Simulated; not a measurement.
We consider cubic perovskite BaSnO3, described by PBE0+SOC (plane waves, PAW).

Run with plane-wave cutoff 460 eV, 6×6×6 k mesh, Fermi–Dirac smearing 0.01 eV, PAW data made under PBE.

The cell has the measured lattice: a = b = c = 4.1160 Å, α = β = γ = 90.00°.

Task: Predict the band gap and smallest direct gap on the k points sampled.

Result: 
band gap: 3.38 eV (on the SCF k mesh) (indirect)
smallest direct gap on the k points sampled: 3.75 eV

Measured, for comparison: band gap 2.95 eV (temperature not stated, no zero-point or thermal correction, indirect, from the absorption edge of a single crystal; as tabulated in Kim et al. (2012), arXiv:1207.0764). Computed (rounded) less measured: band gap +0.43 eV.

Note: cell and atoms aren't relaxed at this level (pressure 0.5 GPa).

Computed values are for the static lattice.

The program is a first-principles code.
